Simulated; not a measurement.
# BNH (doublet): wave-function methods side by side at scale of all distances = 1.107, 6-31G, part 2 of 2

Gaussian basis; 6-31G, core rule «outside noble gas», up to 2 orbitals frozen. The steps go on from the part before.

**10. CCSDTQ on ROHF**

The input, in.yaml:

```yaml
crystal:
  periodic: [false, false, false]
  atoms:
    - {symbol: B, position_ang: [0.000000, 0.000000, 1.276642]}
    - {symbol: N, position_ang: [0.000000, 0.000000, -0.088895]}
    - {symbol: H, position_ang: [0.000000, 0.000000, -1.187747]}
basis:
  gaussian: {orbitals: 6-31G}
magnetization: {spin_polarized: false, initial_magnetization: 1}
correlation: {method: ccsdtq, electrons: outside_noble_gas}
```

Started as:

```sh
$ dft run in.yaml --threads 1 --pin off --events-out ev --progress --plain --max-ram 2393MiB
```

Log, cut to the lines that bear on the results:

```text
Functional definition: HF
  name "HF"
  cite "Fock, Z. Phys. 61, 126 (1930) doi:10.1007/BF01340294"
  parent pbe
[...]
453 factors; integrals over basis functions are off by at most 6.4e-8 eV
[...]
mean field -2165.49608219 eV, -79.5805131945 hartree, gradient 9.4e-7 eV, S^2 0.750000; 4 other end points of the search recorded, 0 dependent functions left out
[...]
determinant -2165.49608219 eV, -79.5805131945 hartree, with singles and doubles -2170.52504388 eV, -79.7653241277 hartree
determinant -2164.51986623 eV, -79.5446379198 hartree, with singles and doubles -2168.62032547 eV, -79.6953270172 hartree
2 core orbitals not correlated: weight in the atoms' cores, before any rotation towards them, 1.000 or more for the frozen orbitals, at most 0.000 for the correlated occupied ones
reference -2165.49608219 eV, -79.5805131945 hartree; 5, 4 occupied and 13, 14 virtual orbitals, 453 factors
second order -4.70731981 eV of doubles, -0.03116494 eV of singles
cycle   1  -4.54576923 eV  change    1.9e-1 eV  update   1.3e-1
[...]
cycle  21  -5.30337309 eV  change   -8.2e-7 eV  update   4.1e-7
Total energy: -2170.79945528 eV, -79.7754085609 hartree
```

It took 31 s on 1 thread of Arm Neoverse V2, shared host; peak memory 0.32 GiB.

From the report: correlation -5.3034 eV; T1 0.038; largest double amplitude 0.12.

**11. CASSCF and MRCISD+Q, 3 electrons in 3 orbitals**

Edit in.yaml of step 10 so:

```diff
@@ -9,2 +9,2 @@
 magnetization: {spin_polarized: false, initial_magnetization: 1}
-correlation: {method: ccsdtq, electrons: outside_noble_gas}
+correlation: {method: fic_mrcisd_q, electrons: outside_noble_gas, active_space: {window: {electrons: 3, orbitals: 3}}}
```

The command is unchanged.

Log, cut to the lines that bear on the results:

```text
Functional definition: HF
  name "HF"
  cite "Fock, Z. Phys. 61, 126 (1930) doi:10.1007/BF01340294"
  parent pbe
[...]
290 factors; integrals over basis functions are off by at most 2.0e-4 eV
[...]
mean field -2165.49602477 eV, -79.5805110844 hartree, gradient 9.4e-7 eV, S^2 0.750000; 4 other end points of the search recorded, 0 dependent functions left out
reference -2165.49602477 eV, -79.5805110844 hartree; 7, 6 occupied and 13, 14 virtual orbitals, 290 factors
state -2166.25953445 eV, -79.6085695475 hartree
contracted CI cycle   1: correlation 0.00000000 eV, 0.0000000000 hartree, residual 1.63e1 eV
contracted CI cycle   2: correlation -3.68077305 eV, -0.1352659147 hartree, residual 3.75e0 eV
contracted CI cycle   3: correlation -3.99206645 eV, -0.1467057362 hartree, residual 1.27e0 eV
contracted CI cycle   4: correlation -4.02845478 eV, -0.1480429825 hartree, residual 3.76e-1 eV
contracted CI cycle   5: correlation -4.03184793 eV, -0.1481676786 hartree, residual 1.47e-1 eV
contracted CI cycle   6: correlation -4.03228264 eV, -0.1481836540 hartree, residual 5.00e-2 eV
contracted CI cycle   7: correlation -4.03233279 eV, -0.1481854969 hartree, residual 1.49e-2 eV
contracted CI cycle   8: correlation -4.03233764 eV, -0.1481856749 hartree, residual 5.49e-3 eV
contracted CI cycle   9: correlation -4.03233828 eV, -0.1481856984 hartree, residual 1.81e-3 eV
contracted CI cycle  10: correlation -4.03233834 eV, -0.1481857009 hartree, residual 4.71e-4 eV
state -2166.25953445 eV, -79.6085695475 hartree; corrected -2170.67042345 eV, -79.7706667285 hartree
Total energy: -2170.67042345 eV, -79.7706667285 hartree
```

Wall time 0.45 s (1 thread of Arm Neoverse V2, shared host).

From the report: 5 determinants; active occupations 1.91, 1.00, 0.09.

**12. CASSCF and NEVPT2, 3 electrons in 3 orbitals**

Edit in.yaml of step 11 so:

```diff
@@ -9,2 +9,2 @@
 magnetization: {spin_polarized: false, initial_magnetization: 1}
-correlation: {method: fic_mrcisd_q, electrons: outside_noble_gas, active_space: {window: {electrons: 3, orbitals: 3}}}
+correlation: {method: sc_nevpt2, electrons: outside_noble_gas, active_space: {window: {electrons: 3, orbitals: 3}}}
```

Launched as before.

Log:

```text
Functional definition: HF
  name "HF"
  cite "Fock, Z. Phys. 61, 126 (1930) doi:10.1007/BF01340294"
  parent pbe
  exchange = exact_x
  correlation = 0
290 factors; integrals over basis functions are off by at most 2.0e-4 eV
mean field evaluation 1: about -2161.7974 eV, gradient 3.3e1 eV
mean field evaluation 2: about -2161.7996 eV, gradient 3.3e1 eV
mean field evaluation 4: about -2165.4190 eV, gradient 2.8e0 eV
mean field evaluation 8: about -2165.4960 eV, gradient 2.0e-4 eV
mean field evaluation 16: about -2164.5198 eV, gradient 3.9e-4 eV
mean field -2165.49602477 eV, -79.5805110844 hartree, gradient 9.4e-7 eV, S^2 0.750000; 4 other end points of the search recorded, 0 dependent functions left out
reference -2165.49602477 eV, -79.5805110844 hartree; 7, 6 occupied and 13, 14 virtual orbitals, 290 factors
state -2166.25953445 eV, -79.6085695475 hartree
state -2166.25953445 eV, -79.6085695475 hartree; corrected -2170.25847735 eV, -79.7555279887 hartree
Total energy: -2170.25847735 eV, -79.7555279887 hartree
```

It took 0.24 s on 1 thread of Arm Neoverse V2, shared host.

From the report: 5 determinants; active occupations 1.91, 1.00, 0.09.

**13. CASSCF and MRCISD+Q, 9 electrons in 9 orbitals**

Edit in.yaml of step 12 so:

```diff
@@ -9,2 +9,2 @@
 magnetization: {spin_polarized: false, initial_magnetization: 1}
-correlation: {method: sc_nevpt2, electrons: outside_noble_gas, active_space: {window: {electrons: 3, orbitals: 3}}}
+correlation: {method: fic_mrcisd_q, electrons: outside_noble_gas, active_space: {window: {electrons: 9, orbitals: 9}, shells: [{species: B, l: s, shell: 2}, {species: B, l: p, shell: 2}, {species: H, l: s, shell: 1}, {species: "N", l: s, shell: 2}, {species: "N", l: p, shell: 2}]}}
```

Same command.

Log, cut to the lines that bear on the results:

```text
Functional definition: HF
  name "HF"
  cite "Fock, Z. Phys. 61, 126 (1930) doi:10.1007/BF01340294"
  parent pbe
[...]
453 factors; integrals over basis functions are off by at most 6.4e-8 eV
[...]
mean field -2165.49608219 eV, -79.5805131945 hartree, gradient 9.4e-7 eV, S^2 0.750000; 4 other end points of the search recorded, 0 dependent functions left out
reference -2165.49608219 eV, -79.5805131945 hartree; 7, 6 occupied and 13, 14 virtual orbitals, 453 factors
state -2169.63263195 eV, -79.7325285944 hartree
contracted CI cycle   1: correlation 0.00000000 eV, 0.0000000000 hartree, residual 8.09e0 eV
contracted CI cycle   2: correlation -1.04546801 eV, -0.0384202406 hartree, residual 1.89e0 eV
contracted CI cycle   3: correlation -1.09701086 eV, -0.0403144055 hartree, residual 4.48e-1 eV
contracted CI cycle   4: correlation -1.09967223 eV, -0.0404122092 hartree, residual 1.23e-1 eV
contracted CI cycle   5: correlation -1.09988010 eV, -0.0404198481 hartree, residual 3.30e-2 eV
contracted CI cycle   6: correlation -1.09989560 eV, -0.0404204179 hartree, residual 8.94e-3 eV
contracted CI cycle   7: correlation -1.09989667 eV, -0.0404204573 hartree, residual 2.25e-3 eV
contracted CI cycle   8: correlation -1.09989674 eV, -0.0404204598 hartree, residual 5.32e-4 eV
state -2169.63263195 eV, -79.7325285944 hartree; corrected -2170.75654106 eV, -79.7738314923 hartree
Total energy: -2170.75654106 eV, -79.7738314923 hartree
Checks for a lower state left out: starts, orbital_swaps
```

Wall time 3.7 s (1 thread of Arm Neoverse V2, shared host); peak memory 0.31 GiB.

From the report: 4,076 determinants; active occupations 1.98, 1.97, 1.93, 1.93, 1.00, 0.07, 0.07, 0.03, 0.02.

**14. CASSCF and NEVPT2, 9 electrons in 9 orbitals**

The input, in.yaml:

```yaml
crystal:
  periodic: [false, false, false]
  atoms:
    - {symbol: B, position_ang: [0.000000, 0.000000, 1.276642]}
    - {symbol: N, position_ang: [0.000000, 0.000000, -0.088895]}
    - {symbol: H, position_ang: [0.000000, 0.000000, -1.187747]}
basis:
  gaussian: {orbitals: 6-31G}
magnetization: {spin_polarized: false, initial_magnetization: 1}
correlation: {method: sc_nevpt2, electrons: outside_noble_gas, active_space: {window: {electrons: 9, orbitals: 9}, shells: [{species: B, l: s, shell: 2}, {species: B, l: p, shell: 2}, {species: H, l: s, shell: 1}, {species: "N", l: s, shell: 2}, {species: "N", l: p, shell: 2}]}}
```

Same command.

Log:

```text
Functional definition: HF
  name "HF"
  cite "Fock, Z. Phys. 61, 126 (1930) doi:10.1007/BF01340294"
  parent pbe
  exchange = exact_x
  correlation = 0
453 factors; integrals over basis functions are off by at most 6.4e-8 eV
mean field evaluation 1: about -2161.7974 eV, gradient 3.3e1 eV
mean field evaluation 2: about -2161.7996 eV, gradient 3.3e1 eV
mean field evaluation 4: about -2165.4190 eV, gradient 2.8e0 eV
mean field evaluation 8: about -2165.4961 eV, gradient 2.0e-4 eV
mean field evaluation 16: about -2164.5199 eV, gradient 3.9e-4 eV
mean field -2165.49608219 eV, -79.5805131945 hartree, gradient 9.4e-7 eV, S^2 0.750000; 4 other end points of the search recorded, 0 dependent functions left out
reference -2165.49608219 eV, -79.5805131945 hartree; 7, 6 occupied and 13, 14 virtual orbitals, 453 factors
state -2169.63263195 eV, -79.7325285944 hartree
state -2169.63263195 eV, -79.7325285944 hartree; corrected -2170.43975954 eV, -79.7621899860 hartree
Total energy: -2170.43975954 eV, -79.7621899860 hartree
Checks for a lower state left out: starts, orbital_swaps
```

Wall time 2.3 s (1 thread of Arm Neoverse V2, shared host).

From the report: 4,076 determinants; active occupations 1.98, 1.97, 1.93, 1.93, 1.00, 0.07, 0.07, 0.03, 0.02.

**15. Full CI**

The input, in.yaml:

```yaml
crystal:
  periodic: [false, false, false]
  atoms:
    - {symbol: B, position_ang: [0.000000, 0.000000, 1.276642]}
    - {symbol: N, position_ang: [0.000000, 0.000000, -0.088895]}
    - {symbol: H, position_ang: [0.000000, 0.000000, -1.187747]}
basis:
  gaussian: {orbitals: 6-31G}
magnetization: {spin_polarized: false, initial_magnetization: 1}
correlation: {method: fci, electrons: outside_noble_gas}
```

Launched as before.

Log, cut to the lines that bear on the results:

```text
Functional definition: HF
  name "HF"
  cite "Fock, Z. Phys. 61, 126 (1930) doi:10.1007/BF01340294"
  parent pbe
[...]
453 factors; integrals over basis functions are off by at most 6.4e-8 eV
[...]
mean field -2165.49608219 eV, -79.5805131945 hartree, gradient 9.4e-7 eV, S^2 0.750000; 4 other end points of the search recorded, 0 dependent functions left out
[...]
determinant -2165.49608219 eV, -79.5805131945 hartree, with singles and doubles -2170.52508176 eV, -79.7653255198 hartree
determinant -2164.51986623 eV, -79.5446379198 hartree, with singles and doubles -2168.62028757 eV, -79.6953256244 hartree
2 core orbitals not correlated: weight in the atoms' cores, before any rotation towards them, 1.000 or more for the frozen orbitals, at most 0.000 for the correlated occupied ones
reference -2165.49608219 eV, -79.5805131945 hartree; 5, 4 occupied and 13, 14 virtual orbitals, 453 factors
state -2170.80037926 eV, -79.7754425166 hartree
Total energy: -2170.80037926 eV, -79.7754425166 hartree
```

Run time: 63 s. Hardware: 1 thread of Arm Neoverse V2, shared host; peak memory 0.76 GiB.

From the report: 6,551,776 determinants, symmetry A1.

**16. Natural occupations**

Natural occupations of the FCI state about the gap (report; correlated orbitals 1 to 10): 1.976, 1.961, 1.903, 1.903, 0.998, 0.088, 0.088, 0.032, 0.022, 0.008. The count of effectively unpaired electrons, Σ n²(2 − n)², is 1.14; a single determinant of this spin has 1.

**17. The ladder**

The yardstick is full CI for this spin, exact in this basis with these frozen cores. Rows without a time come out of other runs: HF, MP2 and CCSD of CCSD(T), CCSDT of CCSDT(Q), CASSCF and MRCISD of the multireference runs.

Differences are taken before rounding.

```csv
method,energy from the lowest RHF (meV),from FCI (meV),time
RHF,0.0,+5304.4,
UHF,-334.2,+4970.2,
RMP2,-4738.5,+565.9,
UMP2,-4445.6,+858.8,
CISD,-4669.0,+635.4,0.48 s
RCCSD,-5030.8,+273.5,
UCCSD,-5032.2,+272.2,
RCCSD(T),-5267.9,+36.5,0.42 s
UCCSD(T),-5221.4,+83.0,0.51 s
BCCD(T),-5257.1,+47.2,0.54 s
RCCSDT,-5293.7,+10.6,
UCCSDT,-5290.9,+13.4,
CISDTQ,-5263.3,+41.1,4.9 s
RCCSDT(Q),-5304.0,+0.3,3.2 s
UCCSDT(Q),-5316.7,-12.3,3 s
RCCSDTQ,-5303.4,+0.9,31 s
CASSCF pair,-763.5,+4540.8,
NEVPT2 pair,-4762.5,+541.9,0.24 s
MRCISD pair,-4795.8,+508.5,
MRCISD+Q pair,-5174.4,+130.0,0.45 s
CASSCF valence,-4136.6,+1167.7,
NEVPT2 valence,-4943.7,+360.6,2.3 s
MRCISD valence,-5236.5,+67.9,
MRCISD+Q valence,-5260.5,+43.8,3.7 s
FCI,-5304.4,0,63 s
```

Among the levels timed on like hardware and quicker than the yardstick, those that no quicker one beats, quickest first: NEVPT2 pair (0.24 s, +541.9 meV); RCCSD(T) (0.42 s, +36.5 meV); UCCSDT(Q) (3 s, -12.3 meV); RCCSDT(Q) (3.2 s, +0.3 meV).

**18. Outcome**

This closing draws on all 2 parts.

| quantity | value |
| --- | --- |
| FCI below the RHF energy | -5.3044 eV |
| RMP2 from FCI | +565.9 meV |
| UMP2 from FCI | +858.8 meV |
| RCCSD from FCI | +273.5 meV |
| RCCSD(T) from FCI | +36.5 meV |
| UCCSD(T) from FCI | +83.0 meV |
| RCCSDT(Q) from FCI | +0.3 meV |
| UCCSDT(Q) from FCI | -12.3 meV |
| NEVPT2 pair from FCI | +541.9 meV |
| MRCISD+Q pair from FCI | +130.0 meV |
| NEVPT2 valence from FCI | +360.6 meV |
| levels within 1 kcal/mol (43 meV) | RCCSD(T), RCCSDT, UCCSDT, CISDTQ, RCCSDT(Q), UCCSDT(Q), RCCSDTQ |
| T1 diagnostic | 0.043 |
| effectively unpaired electrons | 1.14 |

**Reading.** RCCSD(T) misses by +36.5 meV, 0.7 % of the correlation energy. CCSD(T) misses by +36.5 meV on the restricted determinant and by +83.0 meV on the unrestricted one; the two need not hold the same state or core. The occupations are near whole numbers, but T1 = 0.043 shows that the orbitals relax strongly. Of the multireference levels listed MRCISD+Q valence comes nearest in total energy (+43.8 meV), which doesn't show that its space is the better one. These misses are within one basis, not against nature; the frozen cores of restricted and unrestricted runs differ, which can shift their rows.

For cost: RCCSDT(Q) gets within 0.3 meV in 3.2 s, where FCI took 63 s; the quickest level in the cost chart, NEVPT2 pair, takes 0.24 s and misses by 541.9 meV.
